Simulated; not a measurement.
# CHAl₂ (quartet): correlated methods under varied settings at a displaced geometry (v1), part 2 of 2

Gaussian basis; the settings change from run to run.

## 7. CCSD on ROHF/def2-SVP

in.yaml

```yaml
crystal:
  periodic: [false, false, false]
  atoms:
    - {symbol: Al, position_ang: [-0.007278, 0.094845, 1.889569]}
    - {symbol: Al, position_ang: [-0.008111, -0.326506, -0.745096]}
    - {symbol: C, position_ang: [0.039853, 0.421933, -2.604826]}
    - {symbol: H, position_ang: [-0.062924, 1.173548, 0.402925]}
basis:
  gaussian: {orbitals: def2-SVP}
magnetization: {spin_polarized: false, initial_magnetization: 3}
correlation: {method: ccsd, electrons: outside_noble_gas, diis_vectors: 2}
accuracy: high
```

On the command line:

```bash
dft run in.yaml --threads 1 --pin off --events-out ev --progress --plain --max-ram 2393MiB
```

Output:

```text
Functional definition: HF
  name "HF"
  cite "Fock, Z. Phys. 61, 126 (1930) doi:10.1007/BF01340294"
  parent pbe
  exchange = exact_x
  correlation = 0
1078 factors; integrals over basis functions are off by at most 3.8e-9 eV
mean field evaluation 1: about -14198.8635 eV, gradient 1.3e1 eV
mean field evaluation 2: about -14198.8679 eV, gradient 1.3e1 eV
mean field evaluation 4: about -14200.2714 eV, gradient 8.3e0 eV
mean field evaluation 8: about -14201.7050 eV, gradient 2.1e0 eV
mean field evaluation 16: about -14201.8656 eV, gradient 4.5e-7 eV
mean field evaluation 32: about -14199.3446 eV, gradient 7.6e0 eV
mean field evaluation 64: about -14197.1564 eV, gradient 6.9e0 eV
mean field evaluation 96: about -14199.1752 eV, gradient 6.1e-2 eV
mean field evaluation 128: about -14199.2792 eV, gradient 7.3e-3 eV
mean field evaluation 160: about -14197.5865 eV, gradient 2.1e0 eV
mean field -14201.86560366 eV, -521.9089345644 hartree, gradient 3.1e-8 eV, S^2 3.750000; 4 other end points of the search recorded, 0 dependent functions left out
mean field evaluation 192: about -14201.9541 eV, gradient 2.3e-2 eV
mean field evaluation 224: about -14201.9578 eV, gradient 1.2e-1 eV
determinant -14201.86560366 eV, -521.9089345644 hartree, with singles and doubles -14207.54122627 eV, -522.1175098482 hartree
determinant -14199.27916683 eV, -521.8138847639 hartree, with singles and doubles -14205.31431325 eV, -522.0356723040 hartree
determinant -14199.17551448 eV, -521.8100756104 hartree, with singles and doubles -14205.80404866 eV, -522.0536697484 hartree
11 core orbitals not correlated: weight in the atoms' cores, before any rotation towards them, 1.000 or more for the frozen orbitals, at most 0.000 for the correlated occupied ones
reference -14201.86560366 eV, -521.9089345644 hartree; 7, 4 occupied and 37, 40 virtual orbitals, 1078 factors
second order -4.38425499 eV of doubles, -0.03533276 eV of singles
cycle   1  -5.67550368 eV  change    1.2e-4 eV  update   4.4e-3
cycle   2  -5.67741376 eV  change   -1.9e-3 eV  update   3.4e-3
cycle   3  -5.67861399 eV  change   -1.2e-3 eV  update   2.2e-3
cycle   4  -5.67960999 eV  change   -1.0e-3 eV  update   1.1e-3
cycle   5  -5.68141311 eV  change   -1.8e-3 eV  update   6.9e-4
cycle   6  -5.68220117 eV  change   -7.9e-4 eV  update   3.0e-4
cycle   7  -5.68250496 eV  change   -3.0e-4 eV  update   1.7e-4
cycle   8  -5.68276185 eV  change   -2.6e-4 eV  update   1.1e-4
cycle   9  -5.68281375 eV  change   -5.2e-5 eV  update   7.4e-5
cycle  10  -5.68278040 eV  change    3.3e-5 eV  update   5.8e-5
cycle  11  -5.68273166 eV  change    4.9e-5 eV  update   4.4e-5
cycle  12  -5.68268993 eV  change    4.2e-5 eV  update   2.5e-5
cycle  13  -5.68265607 eV  change    3.4e-5 eV  update   1.7e-5
cycle  14  -5.68262996 eV  change    2.6e-5 eV  update   1.0e-5
cycle  15  -5.68262330 eV  change    6.7e-6 eV  update   6.3e-6
cycle  16  -5.68262015 eV  change    3.1e-6 eV  update   4.6e-6
cycle  17  -5.68261847 eV  change    1.7e-6 eV  update   3.3e-6
cycle  18  -5.68261898 eV  change   -5.1e-7 eV  update   2.4e-6
cycle  19  -5.68262080 eV  change   -1.8e-6 eV  update   1.9e-6
cycle  20  -5.68262256 eV  change   -1.8e-6 eV  update   1.3e-6
cycle  21  -5.68262352 eV  change   -9.6e-7 eV  update   8.3e-7
cycle  22  -5.68262456 eV  change   -1.0e-6 eV  update   6.1e-7
cycle  23  -5.68262525 eV  change   -6.9e-7 eV  update   4.2e-7
cycle  24  -5.68262540 eV  change   -1.5e-7 eV  update   2.9e-7
cycle  25  -5.68262552 eV  change   -1.2e-7 eV  update   2.3e-7
cycle  26  -5.68262550 eV  change    1.3e-8 eV  update   1.6e-7
cycle  27  -5.68262544 eV  change    6.1e-8 eV  update   1.1e-7
cycle  28  -5.68262542 eV  change    2.8e-8 eV  update   8.6e-8
cycle  29  -5.68262538 eV  change    3.8e-8 eV  update   6.8e-8
cycle  30  -5.68262540 eV  change   -2.3e-8 eV  update   5.6e-8
cycle  31  -5.68262536 eV  change    3.8e-8 eV  update   5.2e-8
cycle  32  -5.68262533 eV  change    3.2e-8 eV  update   1.5e-7
cycle  33  -5.68262527 eV  change    6.5e-8 eV  update   6.9e-8
cycle  34  -5.68262523 eV  change    3.3e-8 eV  update   3.8e-8
cycle  35  -5.68262520 eV  change    3.6e-8 eV  update   2.3e-8
cycle  36  -5.68262518 eV  change    1.8e-8 eV  update   1.5e-8
cycle  37  -5.68262517 eV  change    1.1e-8 eV  update   8.6e-9
cycle  38  -5.68262516 eV  change    7.0e-9 eV  update   5.6e-9
cycle  39  -5.68262516 eV  change    1.9e-9 eV  update   3.0e-9
cycle  40  -5.68262516 eV  change   2.3e-10 eV  update   2.0e-9
cycle  41  -5.68262516 eV  change   2.6e-10 eV  update   1.2e-9
Total energy: -14207.54822882 eV, -522.1177671871 hartree
```

It took 28 s on 1 thread of Intel Xeon at 2.50GHz, shared host.

From the report: correlation -5.6826 eV; T1 0.044; largest double amplitude 0.11.

## 8. HF/6-31G

Changes to in.yaml since step 7:

```diff
@@ -8,5 +8,5 @@
 basis:
-  gaussian: {orbitals: def2-SVP}
+  gaussian: {orbitals: 6-31G}
 magnetization: {spin_polarized: false, initial_magnetization: 3}
-correlation: {method: ccsd, electrons: outside_noble_gas, diis_vectors: 2}
-accuracy: high
+hamiltonian: {xc: hf}
+output: {orbitals: {seedname: orbitals}}
```

Launched as before.

Output:

```text
Functional definition: HF
  name "HF"
  cite "Fock, Z. Phys. 61, 126 (1930) doi:10.1007/BF01340294"
  parent pbe
  exchange = exact_x
  correlation = 0
435 factors; integrals over basis functions are off by at most 1.4e-4 eV
mean field evaluation 1: about -14202.9842 eV, gradient 9.9e0 eV
mean field evaluation 2: about -14202.9879 eV, gradient 9.9e0 eV
mean field evaluation 4: about -14204.6304 eV, gradient 4.1e0 eV
mean field evaluation 8: about -14205.4302 eV, gradient 6.8e-1 eV
mean field evaluation 16: about -14151.0500 eV, gradient 1.4e2 eV
mean field evaluation 32: about -14194.9287 eV, gradient 3.0e1 eV
mean field evaluation 64: about -14200.1944 eV, gradient 7.4e0 eV
mean field -14205.44118947 eV, -522.0403349192 hartree, gradient 2.1e-5 eV, S^2 3.750000; 2 other end points of the search recorded, 0 dependent functions left out
reference -14205.44118947 eV, -522.0403349192 hartree; 18, 15 occupied and 19, 22 virtual orbitals, 435 factors
Total energy: -14205.44118947 eV, -522.0403349192 hartree
```

Run time: 3.6 s. Hardware: 1 thread of Intel Xeon at 2.50GHz, shared host.

## 9. BCCD on UHF/cc-pVDZ

Changes to in.yaml since step 8:

```diff
@@ -8,5 +8,5 @@
 basis:
-  gaussian: {orbitals: 6-31G}
-magnetization: {spin_polarized: false, initial_magnetization: 3}
-hamiltonian: {xc: hf}
-output: {orbitals: {seedname: orbitals}}
+  gaussian: {orbitals: cc-pVDZ, fitting: {mean_field: def2-universal-jkfit}}
+magnetization: {spin_polarized: true, initial_magnetization: 3}
+correlation: {method: bccd, electrons: outside_noble_gas}
+scf: {lower_state_search: off}
```

Launched as before.

Output:

```text
Functional definition: HF
  name "HF"
  cite "Fock, Z. Phys. 61, 126 (1930) doi:10.1007/BF01340294"
  parent pbe
  exchange = exact_x
  correlation = 0
these checks for a lower state are left out or cut short: stability, starts, cluster_reference, orbital_swaps, neighbouring_geometries, increment
349 factors; integrals over basis functions are off by at most 4.3e-1 eV
mean field evaluation 1: about -14204.6637 eV, gradient 1.2e1 eV
mean field evaluation 2: about -14206.2806 eV, gradient 7.1e0 eV
mean field evaluation 4: about -14207.1309 eV, gradient 1.6e0 eV
mean field evaluation 8: about -14207.3110 eV, gradient 6.9e-2 eV
mean field evaluation 16: about -14207.3122 eV, gradient 2.6e-2 eV
mean field -14207.32186023 eV, -522.1094482948 hartree, gradient 2.0e-6 eV, S^2 4.008429; 0 other end points of the search recorded, 0 dependent functions left out
11 core orbitals not correlated: weight in the atoms' cores, before any rotation towards them, 1.000 or more for the frozen orbitals, at most 0.000 for the correlated occupied ones
reference -14207.32186023 eV, -522.1094482948 hartree; 7, 4 occupied and 37, 40 virtual orbitals, 349 factors
second order -4.37880602 eV of doubles, -0.00000000 eV of singles
cycle   1  -5.27772428 eV  change   -9.0e-1 eV  update   1.1e-1
cycle   2  -5.70567257 eV  change   -4.3e-1 eV  update   6.0e-2
cycle   3  -5.80229794 eV  change   -9.7e-2 eV  update   4.1e-2
cycle   4  -5.83387013 eV  change   -3.2e-2 eV  update   2.8e-2
cycle   5  -5.83463260 eV  change   -7.6e-4 eV  update   1.7e-2
cycle   6  -5.83298765 eV  change    1.6e-3 eV  update   9.2e-3
cycle   7  -5.83208671 eV  change    9.0e-4 eV  update   5.3e-3
cycle   8  -5.83479121 eV  change   -2.7e-3 eV  update   3.2e-3
cycle   9  -5.83332147 eV  change    1.5e-3 eV  update   1.8e-3
cycle  10  -5.83398550 eV  change   -6.6e-4 eV  update   1.1e-3
cycle  11  -5.83446827 eV  change   -4.8e-4 eV  update   6.4e-4
cycle  12  -5.83454009 eV  change   -7.2e-5 eV  update   3.7e-4
cycle  13  -5.83435842 eV  change    1.8e-4 eV  update   2.4e-4
cycle  14  -5.83414933 eV  change    2.1e-4 eV  update   1.4e-4
cycle  15  -5.83416541 eV  change   -1.6e-5 eV  update   7.5e-5
cycle  16  -5.83420298 eV  change   -3.8e-5 eV  update   3.8e-5
cycle  17  -5.83421061 eV  change   -7.6e-6 eV  update   2.2e-5
cycle  18  -5.83420550 eV  change    5.1e-6 eV  update   1.3e-5
Total energy: -14213.15606573 eV, -522.3238513925 hartree
Checks for a lower state left out: stability, starts, cluster_reference, orbital_swaps, neighbouring_geometries, increment
```

Run time: 6 s. Hardware: 1 thread of Intel Xeon at 2.50GHz, shared host.

From the report: ⟨S²⟩ of the determinant 4.008 (pure quartet: 3.75); correlation -5.8342 eV; largest double amplitude 0.09.

## 10. BCCD on UHF/6-31G

Changes to in.yaml since step 9:

```diff
@@ -8,5 +8,5 @@
 basis:
-  gaussian: {orbitals: cc-pVDZ, fitting: {mean_field: def2-universal-jkfit}}
+  gaussian: {orbitals: 6-31G}
 magnetization: {spin_polarized: true, initial_magnetization: 3}
-correlation: {method: bccd, electrons: outside_noble_gas}
-scf: {lower_state_search: off}
+correlation: {method: bccd, electrons: valence}
+accuracy: high
```

The command is unchanged.

Output:

```text
Functional definition: HF
  name "HF"
  cite "Fock, Z. Phys. 61, 126 (1930) doi:10.1007/BF01340294"
  parent pbe
  exchange = exact_x
  correlation = 0
837 factors; integrals over basis functions are off by at most 3.0e-9 eV
mean field evaluation 1: about -14203.1196 eV, gradient 1.0e1 eV
mean field evaluation 2: about -14203.1241 eV, gradient 1.0e1 eV
mean field evaluation 4: about -14205.0326 eV, gradient 2.8e0 eV
mean field evaluation 8: about -14205.5063 eV, gradient 2.9e-1 eV
mean field evaluation 16: about -14205.5105 eV, gradient 1.4e-2 eV
mean field evaluation 32: about -14204.5016 eV, gradient 6.6e0 eV
mean field evaluation 64: about -14205.5116 eV, gradient 2.5e-3 eV
mean field evaluation 96: about -14205.3060 eV, gradient 1.5e0 eV
mean field evaluation 128: about -14204.0341 eV, gradient 8.0e-4 eV
mean field evaluation 160: about -14203.1126 eV, gradient 1.7e-1 eV
mean field evaluation 192: about -14202.9863 eV, gradient 2.1e0 eV
mean field evaluation 224: about -14202.0763 eV, gradient 3.3e-1 eV
mean field evaluation 256: about -14202.0713 eV, gradient 3.4e-2 eV
mean field evaluation 288: about -14203.8927 eV, gradient 6.5e-1 eV
mean field evaluation 320: about -14203.8903 eV, gradient 6.7e-1 eV
mean field evaluation 352: about -14202.9013 eV, gradient 3.3e-2 eV
mean field evaluation 384: about -14201.5757 eV, gradient 1.6e0 eV
mean field evaluation 416: about -14205.5116 eV, gradient 7.6e-8 eV
mean field -14205.51388837 eV, -522.0430065546 hartree, gradient 5.9e-8 eV, S^2 3.880996; 17 other end points of the search recorded, 0 dependent functions left out
determinant -14205.51388837 eV, -522.0430065546 hartree, with singles and doubles -14209.05284835 eV, -522.1730609351 hartree
determinant -14205.51159656 eV, -522.0429223319 hartree, with singles and doubles -14209.05369336 eV, -522.1730919883 hartree
determinant -14204.03407273 eV, -521.9886243327 hartree, with singles and doubles -14207.38819174 eV, -522.1118859329 hartree
determinant -14203.91129242 eV, -521.9841122396 hartree, with singles and doubles -14207.39336174 eV, -522.1120759267 hartree
determinant -14203.11403605 eV, -521.9548136084 hartree, with singles and doubles -14206.78508292 eV, -522.0897220924 hartree
determinant -14202.99948793 eV, -521.9506040427 hartree, with singles and doubles -14206.69506569 eV, -522.0864140202 hartree
determinant -14202.90122165 eV, -521.9469928234 hartree, with singles and doubles -14206.83905504 eV, -522.0917055313 hartree
determinant -14202.88788360 eV, -521.9465026590 hartree, with singles and doubles -14207.26760882 eV, -522.1074545923 hartree
determinant -14202.09823134 eV, -521.9174834738 hartree, with singles and doubles -14206.22385795 eV, -522.0690974551 hartree
determinant -14205.51388837 eV, -522.0430065546 hartree, with singles and doubles -14209.06131386 eV, -522.1733720367 hartree
determinant -14205.51159656 eV, -522.0429223319 hartree, with singles and doubles -14209.06177731 eV, -522.1733890683 hartree
11 core orbitals not correlated: weight in the atoms' cores, before any rotation towards them, 1.000 or more for the frozen orbitals, at most 0.000 for the correlated occupied ones
reference -14205.51159656 eV, -522.0429223319 hartree; 7, 4 occupied and 19, 22 virtual orbitals, 837 factors
second order -2.46747194 eV of doubles, -0.00000000 eV of singles
cycle   1  -3.54969700 eV  change    4.8e-4 eV  update   2.0e-2
cycle   2  -3.54049191 eV  change    9.2e-3 eV  update   7.5e-3
cycle   3  -3.53081526 eV  change    9.7e-3 eV  update   5.0e-3
cycle   4  -3.52952211 eV  change    1.3e-3 eV  update   2.9e-3
cycle   5  -3.53102811 eV  change   -1.5e-3 eV  update   1.8e-3
cycle   6  -3.53147214 eV  change   -4.4e-4 eV  update   1.0e-3
cycle   7  -3.53142897 eV  change    4.3e-5 eV  update   5.5e-4
cycle   8  -3.53138430 eV  change    4.5e-5 eV  update   2.9e-4
cycle   9  -3.53135300 eV  change    3.1e-5 eV  update   1.5e-4
cycle  10  -3.53134356 eV  change    9.4e-6 eV  update   8.8e-5
cycle  11  -3.53133923 eV  change    4.3e-6 eV  update   5.7e-5
cycle  12  -3.53133968 eV  change   -4.5e-7 eV  update   3.7e-5
cycle  13  -3.53133950 eV  change    1.8e-7 eV  update   2.1e-5
cycle  14  -3.53134247 eV  change   -3.0e-6 eV  update   1.2e-5
cycle  15  -3.53134311 eV  change   -6.3e-7 eV  update   7.1e-6
cycle  16  -3.53134391 eV  change   -8.0e-7 eV  update   4.2e-6
cycle  17  -3.53134376 eV  change    1.5e-7 eV  update   2.7e-6
cycle  18  -3.53134394 eV  change   -1.8e-7 eV  update   1.9e-6
cycle  19  -3.53134388 eV  change    6.2e-8 eV  update   1.2e-6
cycle  20  -3.53134391 eV  change   -2.9e-8 eV  update   8.0e-7
cycle  21  -3.53134385 eV  change    5.6e-8 eV  update   5.0e-7
cycle  22  -3.53134386 eV  change   -6.9e-9 eV  update   3.3e-7
cycle  23  -3.53134384 eV  change    2.1e-8 eV  update   2.1e-7
cycle  24  -3.53134387 eV  change   -3.9e-8 eV  update   1.4e-7
cycle  25  -3.53134391 eV  change   -3.9e-8 eV  update   1.0e-7
cycle  26  -3.53134393 eV  change   -2.0e-8 eV  update   7.6e-8
cycle  27  -3.53134394 eV  change   -1.1e-8 eV  update   6.3e-8
cycle  28  -3.53134382 eV  change    1.2e-7 eV  update   1.4e-7
cycle  29  -3.53134381 eV  change    9.2e-9 eV  update   7.1e-8
cycle  30  -3.53134382 eV  change   -2.9e-9 eV  update   3.6e-8
cycle  31  -3.53134382 eV  change   -2.2e-9 eV  update   2.2e-8
cycle  32  -3.53134382 eV  change  -6.5e-10 eV  update   1.2e-8
cycle  33  -3.53134382 eV  change    2.1e-9 eV  update   7.2e-9
cycle  34  -3.53134381 eV  change   9.8e-10 eV  update   4.3e-9
cycle  35  -3.53134381 eV  change   9.1e-10 eV  update   2.5e-9
cycle  36  -3.53134381 eV  change   2.0e-10 eV  update   1.4e-9
Total energy: -14209.04294037 eV, -522.1726968234 hartree
```

Wall time 40 s (1 thread of Intel Xeon at 2.50GHz, shared host).

From the report: ⟨S²⟩ of the determinant 3.858 (pure quartet: 3.75); correlation -3.5313 eV; largest double amplitude 0.10.

## 11. All runs side by side

```
                                       level         correlated  functions  energy (eV)   time
CCSDT on ROHF/STO-3G (beside a point charge)  outside noble gas         24  -14036.4682   10 s
              CCSD/6-31G (on B3LYP orbitals)  outside noble gas         37  -14208.9296  8.5 s
                          BCCD on UHF/6-31G*  outside noble gas         55  -14211.7611   48 s
                                 HF/def2-SVP                            55  -14201.8658    6 s
                     BCCD(T) on ROHF/cc-pVDZ  outside noble gas         55  -14213.4073   17 s
                       CCSD on ROHF/def2-SVP  outside noble gas         55  -14207.5482   28 s
                                    HF/6-31G                            37  -14205.4412  3.6 s
                         BCCD on UHF/cc-pVDZ  outside noble gas         55  -14213.1561    6 s
                           BCCD on UHF/6-31G            valence         37  -14209.0429   40 s
```

## 12. What came out

This closing draws on all 2 parts.

| quantity | value |
| --- | --- |
| runs | 9 |
| quickest | HF/6-31G, 3.6 s |
| slowest | BCCD on UHF/6-31G*, 48 s |

In words: Total energies in different bases, with other cores or another treatment of relativity can't be set against each other. BCCD on UHF/6-31G* took 13 times as long as HF/6-31G; the jobs differ in more than the method.
